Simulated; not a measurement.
# AlHS (singlet): one geometry, many settings at scale of all distances = 1.123

Aim: run AlHS (singlet) at one geometry under a spread of methods and options, and see what each costs and gives.

Method: the settings change from run to run; program: unnamed code, Gaussian basis.

19 further runs of the same task are left out: 16 that didn't finish, 3 set aside as unsound or not needed. Runs told in other sessions of the task aren't counted.

**1. The geometry**

The geometry derives from a PBE0/def2-TZVP stationary point (not a proven minimum). All distances are scaled together.

3 atoms, charge 0, spin multiplicity 1.

Atoms are counted from 1 here; the program's logs count them from 0.

Bond lengths: Al1–S2 2.245 Å, Al1–H3 1.763 Å. Angles: S2–Al1–H3 180.0°.

**2. CASSCF(8,7)/6-31G**

File in.yaml:

```yaml
crystal:
  periodic: [false, false, false]
  atoms:
    - {symbol: Al, position_ang: [0.000000, 0.000000, 0.160701]}
    - {symbol: S, position_ang: [0.000000, 0.000000, -2.083951]}
    - {symbol: H, position_ang: [0.000000, 0.000000, 1.923250]}
basis:
  gaussian: {orbitals: 6-31G}
correlation: {active_space: {window: {electrons: 8, orbitals: 7}}}
scf: {lower_state_search: full}
```

Run with:

```
$ dft run in.yaml --threads 1 --pin off --events-out ev --progress --plain --max-ram 2393MiB
```

Log:

```text
Functional definition: HF
  name "HF"
  cite "Fock, Z. Phys. 61, 126 (1930) doi:10.1007/BF01340294"
  parent pbe
  exchange = exact_x
  correlation = 0
310 factors; integrals over basis functions are off by at most 1.3e-4 eV
mean field evaluation 1: about -17411.1746 eV, gradient 2.3e1 eV
mean field evaluation 2: about -17411.1766 eV, gradient 2.3e1 eV
mean field evaluation 4: about -17413.8904 eV, gradient 1.6e0 eV
mean field evaluation 8: about -17413.9157 eV, gradient 1.1e-1 eV
mean field -17413.91595014 eV, -639.9496075914 hartree, gradient 5.4e-6 eV, S^2 0.000000; 0 other end points of the search recorded, 0 dependent functions left out
reference -17413.91595014 eV, -639.9496075914 hartree; 15, 15 occupied and 13, 13 virtual orbitals, 310 factors
state -17415.73138152 eV, -640.0163234642 hartree
Total energy: -17415.73138152 eV, -640.0163234642 hartree
```

Run time: 1.5 s. Hardware: 1 thread of Intel Xeon at 2.60GHz, shared host.

From the report: 1,225 determinants; active occupations 2.00, 1.95, 1.95, 1.94, 0.06, 0.06, 0.06.

**3. CCSD on UHF/6-31G**

Edit in.yaml of step 2 so:

```diff
@@ -7,4 +7,5 @@
 basis:
-  gaussian: {orbitals: 6-31G}
-correlation: {active_space: {window: {electrons: 8, orbitals: 7}}}
+  gaussian: {orbitals: 6-31G, fitting: {mean_field: def2-universal-jkfit}}
+magnetization: {spin_polarized: true, initial_magnetization: 0}
+correlation: {method: ccsd, electrons: all}
 scf: {lower_state_search: full}
```

Launched as before.

Log, shortened:

```text
Functional definition: HF
  name "HF"
  cite "Fock, Z. Phys. 61, 126 (1930) doi:10.1007/BF01340294"
  parent pbe
[...]
274 factors; integrals over basis functions are off by at most 1.1e-1 eV
[...]
mean field -17413.91591036 eV, -639.9496061294 hartree, gradient 1.5e-6 eV, S^2 0.000000; 8 other end points of the search recorded, 0 dependent functions left out
determinant -17413.91591036 eV, -639.9496061294 hartree, with singles and doubles -17417.18421337 eV, -640.0697140499 hartree
determinant -17411.92255016 eV, -639.8763514934 hartree, with singles and doubles -17414.34228352 eV, -639.9652750544 hartree
determinant -17411.69621114 eV, -639.8680336878 hartree, with singles and doubles -17414.00471183 eV, -639.9528695235 hartree
reference -17413.91591036 eV, -639.9496061294 hartree; 15, 15 occupied and 13, 13 virtual orbitals, 274 factors
second order -2.82344276 eV of doubles, -0.00000000 eV of singles
cycle   1  -3.26814580 eV  change    1.6e-4 eV  update   1.2e-3
[...]
cycle   6  -3.26827781 eV  change   -2.3e-5 eV  update   6.9e-6
Total energy: -17417.18418817 eV, -640.0697131238 hartree
```

It took 1.5 s on 1 thread of Intel Xeon at 2.60GHz, shared host.

From the report: ⟨S²⟩ of the determinant 0.000 (pure singlet: 0.00); correlation -3.2683 eV; T1 0.027; largest double amplitude 0.08.

**4. CASSCF(6,6)/6-31G**

File in.yaml:

```yaml
crystal:
  periodic: [false, false, false]
  atoms:
    - {symbol: Al, position_ang: [0.000000, 0.000000, 0.160701]}
    - {symbol: S, position_ang: [0.000000, 0.000000, -2.083951]}
    - {symbol: H, position_ang: [0.000000, 0.000000, 1.923250]}
basis:
  gaussian: {orbitals: 6-31G, point_charges: [{charge: -1.00, position_ang: [2.896, 0.730, 0.892]}]}
correlation: {active_space: {window: {electrons: 6, orbitals: 6}}}
scf: {lower_state_search: off}
```

The command is unchanged.

Log:

```text
Functional definition: HF
  name "HF"
  cite "Fock, Z. Phys. 61, 126 (1930) doi:10.1007/BF01340294"
  parent pbe
  exchange = exact_x
  correlation = 0
these checks for a lower state are left out or cut short: stability, starts, cluster_reference, orbital_swaps, neighbouring_geometries, increment
310 factors; integrals over basis functions are off by at most 1.3e-4 eV
mean field evaluation 1: about -17412.2117 eV, gradient 2.4e1 eV
mean field evaluation 2: about -17412.2133 eV, gradient 2.4e1 eV
mean field evaluation 4: about -17415.1314 eV, gradient 1.7e0 eV
mean field evaluation 8: about -17415.1596 eV, gradient 1.2e-1 eV
mean field -17415.15992506 eV, -639.9953228265 hartree, gradient 2.0e-6 eV, S^2 0.000000; 0 other end points of the search recorded, 0 dependent functions left out
reference -17415.15992506 eV, -639.9953228265 hartree; 15, 15 occupied and 13, 13 virtual orbitals, 310 factors
state -17416.69252520 eV, -640.0516448428 hartree
Total energy: -17416.69252520 eV, -640.0516448428 hartree
Checks for a lower state left out: stability, starts, cluster_reference, orbital_swaps, neighbouring_geometries, increment
```

It took 0.3 s on 1 thread of Intel Xeon at 2.60GHz, shared host.

From the report: 400 determinants; active occupations 1.97, 1.96, 1.95, 0.05, 0.04, 0.03.

**5. MRCISD+Q(relaxed)(6,6)/6-31G**

File in.yaml:

```yaml
crystal:
  periodic: [false, false, false]
  atoms:
    - {symbol: Al, position_ang: [0.000000, 0.000000, 0.160701]}
    - {symbol: S, position_ang: [0.000000, 0.000000, -2.083951]}
    - {symbol: H, position_ang: [0.000000, 0.000000, 1.923250]}
basis:
  gaussian: {orbitals: 6-31G}
correlation: {method: fic_mrcisd_q_relaxed, electrons: outside_noble_gas, active_space: {window: {electrons: 6, orbitals: 6}, states: [{multiplicity: 1, weights: [1, 1, 1]}, {multiplicity: 3, weights: [1]}], root: 1}}
scf: {lower_state_search: off}
```

Launched as before.

Log, shortened:

```text
Functional definition: HF
  name "HF"
  cite "Fock, Z. Phys. 61, 126 (1930) doi:10.1007/BF01340294"
  parent pbe
[...]
546 factors; integrals over basis functions are off by at most 8.3e-8 eV
[...]
mean field -17413.91605467 eV, -639.9496114327 hartree, gradient 3.2e-6 eV, S^2 0.000000; 0 other end points of the search recorded, 0 dependent functions left out
reference -17413.91605467 eV, -639.9496114327 hartree; 15, 15 occupied and 13, 13 virtual orbitals, 546 factors
state -17415.35224136 eV, -640.0023903201 hartree
state -17412.04859819 eV, -639.8809836729 hartree
state -17411.99970454 eV, -639.8791868645 hartree
contracted CI cycle   1: correlation 0.00000000 eV, 0.0000000000 hartree, residual 8.28e0 eV
contracted CI cycle   2: correlation -1.62014776 eV, -0.0595393321 hartree, residual 2.12e0 eV
[...]
contracted CI cycle   6: correlation -1.77009209 eV, -0.0650496846 hartree, residual 9.16e-2 eV
contracted CI cycle   7: correlation -1.77038192 eV, -0.0650603354 hartree, residual 4.42e-2 eV
contracted CI cycle   8: correlation -1.77045330 eV, -0.0650629588 hartree, residual 2.42e-2 eV
contracted CI cycle   9: correlation -1.77047357 eV, -0.0650637037 hartree, residual 1.25e-2 eV
contracted CI cycle  10: correlation -1.77047997 eV, -0.0650639388 hartree, residual 7.06e-3 eV
contracted CI cycle  11: correlation -1.77048200 eV, -0.0650640135 hartree, residual 3.78e-3 eV
contracted CI cycle  12: correlation -1.77048261 eV, -0.0650640359 hartree, residual 2.33e-3 eV
contracted CI cycle  13: correlation -1.77048286 eV, -0.0650640448 hartree, residual 1.54e-3 eV
state -17412.54563959 eV, -639.8992496075 hartree; corrected -17414.43966635 eV, -639.9688538072 hartree
Total energy: -17413.89542047 eV, -639.9488531401 hartree
Checks for a lower state left out: stability, starts, cluster_reference, orbital_swaps, neighbouring_geometries, increment
```

Wall time 4.9 s (1 thread of Intel Xeon at 2.60GHz, shared host).

From the report: 400 determinants; active occupations (of the averaged states) 1.94, 1.66, 1.53, 0.59, 0.22, 0.05.

**6. MRCISD+Q(4,3)/6-31G**

File in.yaml:

```yaml
crystal:
  periodic: [false, false, false]
  atoms:
    - {symbol: Al, position_ang: [0.000000, 0.000000, 0.160701]}
    - {symbol: S, position_ang: [0.000000, 0.000000, -2.083951]}
    - {symbol: H, position_ang: [0.000000, 0.000000, 1.923250]}
basis:
  gaussian: {orbitals: 6-31G}
correlation: {method: fic_mrcisd_q, electrons: outside_noble_gas, active_space: {window: {electrons: 4, orbitals: 3}}}
```

Same command.

Log, shortened:

```text
Functional definition: HF
  name "HF"
  cite "Fock, Z. Phys. 61, 126 (1930) doi:10.1007/BF01340294"
  parent pbe
[...]
310 factors; integrals over basis functions are off by at most 1.3e-4 eV
[...]
mean field -17413.91595014 eV, -639.9496075914 hartree, gradient 5.4e-6 eV, S^2 0.000000; 0 other end points of the search recorded, 0 dependent functions left out
reference -17413.91595014 eV, -639.9496075914 hartree; 15, 15 occupied and 13, 13 virtual orbitals, 310 factors
state -17414.45378190 eV, -639.9693725442 hartree
contracted CI cycle   1: correlation 0.00000000 eV, 0.0000000000 hartree, residual 9.67e0 eV
contracted CI cycle   2: correlation -2.16311302 eV, -0.0794929373 hartree, residual 2.48e0 eV
contracted CI cycle   3: correlation -2.41133797 eV, -0.0886150360 hartree, residual 1.16e0 eV
[...]
contracted CI cycle   4: correlation -2.52123978 eV, -0.0926538529 hartree, residual 4.26e-1 eV
contracted CI cycle   5: correlation -2.52683862 eV, -0.0928596066 hartree, residual 1.30e-1 eV
contracted CI cycle   6: correlation -2.52741320 eV, -0.0928807221 hartree, residual 4.50e-2 eV
contracted CI cycle   7: correlation -2.52748064 eV, -0.0928832003 hartree, residual 1.61e-2 eV
contracted CI cycle   8: correlation -2.52748834 eV, -0.0928834832 hartree, residual 5.20e-3 eV
contracted CI cycle   9: correlation -2.52748908 eV, -0.0928835105 hartree, residual 1.73e-3 eV
contracted CI cycle  10: correlation -2.52748918 eV, -0.0928835143 hartree, residual 6.94e-4 eV
contracted CI cycle  11: correlation -2.52748920 eV, -0.0928835148 hartree, residual 2.66e-4 eV
state -17414.34867140 eV, -639.9655098044 hartree; corrected -17417.14652602 eV, -640.0683290655 hartree
state -17414.45378190 eV, -639.9693725442 hartree; corrected -17417.17598696 eV, -640.0694117347 hartree
[...]
Total energy: -17417.17598696 eV, -640.0694117347 hartree
```

It took 1.7 s on 1 thread of Intel Xeon at 2.60GHz, shared host.

From the report: 9 determinants; active occupations 2.00, 1.96, 0.04.

**7. CCSD on UHF/def2-SVP**

File in.yaml:

```yaml
crystal:
  periodic: [false, false, false]
  atoms:
    - {symbol: Al, position_ang: [0.000000, 0.000000, 0.160701]}
    - {symbol: S, position_ang: [0.000000, 0.000000, -2.083951]}
    - {symbol: H, position_ang: [0.000000, 0.000000, 1.923250]}
basis:
  gaussian: {orbitals: def2-SVP}
magnetization: {spin_polarized: true, initial_magnetization: 0}
correlation: {method: ccsd, electrons: all}
scf: {lower_state_search: full}
```

The command is unchanged.

Log, shortened:

```text
Functional definition: HF
  name "HF"
  cite "Fock, Z. Phys. 61, 126 (1930) doi:10.1007/BF01340294"
  parent pbe
[...]
369 factors; integrals over basis functions are off by at most 1.3e-3 eV
[...]
mean field -17410.05266239 eV, -639.8076343854 hartree, gradient 2.0e-6 eV, S^2 0.000000; 11 other end points of the search recorded, 0 dependent functions left out
determinant -17410.05266239 eV, -639.8076343854 hartree, with singles and doubles -17416.18534395 eV, -640.0330062756 hartree
determinant -17408.23382207 eV, -639.7407932364 hartree, with singles and doubles -17413.62201176 eV, -639.9388055552 hartree
determinant -17407.86795267 eV, -639.7273477840 hartree, with singles and doubles -17413.13740723 eV, -639.9209966673 hartree
determinant -17406.69108965 eV, -639.6840988656 hartree, with singles and doubles -17412.90959553 eV, -639.9126247418 hartree
reference -17410.05266239 eV, -639.8076343854 hartree; 15, 15 occupied and 26, 26 virtual orbitals, 369 factors
second order -5.57258445 eV of doubles, -0.00000000 eV of singles
cycle   1  -6.13259730 eV  change    8.4e-5 eV  update   1.3e-3
[...]
cycle   7  -6.13289854 eV  change   -7.9e-6 eV  update   3.2e-6
Total energy: -17416.18556094 eV, -640.0330142499 hartree
```

Wall time 4.8 s (1 thread of Intel Xeon at 2.60GHz, shared host).

From the report: ⟨S²⟩ of the determinant 0.000 (pure singlet: 0.00); correlation -6.1329 eV; T1 0.021; largest double amplitude 0.08.

**8. The runs in one table**

Where basis and cores are those of an earlier FCI/6-31G run (-17417.2306 eV), and the records show the same count of frozen orbitals and kind of state, the miss against it is given; a blank cell means that this couldn't be shown.

```csv
level,correlated,functions,energy (eV),from FCI (meV),time
"CASSCF(8,7)/6-31G",,28,-17415.7314,1499.2,1.5 s
CCSD on UHF/6-31G,all,28,-17417.1842,,1.5 s
"CASSCF(6,6)/6-31G (beside a point charge)",,28,-17416.6925,,0.3 s
"MRCISD+Q(relaxed)(6,6)/6-31G (excited root 1 of an average)",outside noble gas,28,-17413.8954,,4.9 s
"MRCISD+Q(4,3)/6-31G",outside noble gas,28,-17417.1760,54.6,1.7 s
CCSD on UHF/def2-SVP,all,41,-17416.1856,,4.8 s
```

**9. Summary of results**

| quantity | value |
| --- | --- |
| runs | 6 |
| quickest | CASSCF(6,6)/6-31G (beside a point charge), 0.3 s |
| slowest | MRCISD+Q(relaxed)(6,6)/6-31G (excited root 1 of an average), 4.9 s |

What this shows: Total energies in different bases, with other cores or another treatment of relativity can't be set against each other. MRCISD+Q(relaxed)(6,6)/6-31G (excited root 1 of an average) took 16 times as long as CASSCF(6,6)/6-31G (beside a point charge); the jobs differ in more than the method. Hartree-Fock, CASSCF and CASCI lack dynamic correlation by design.
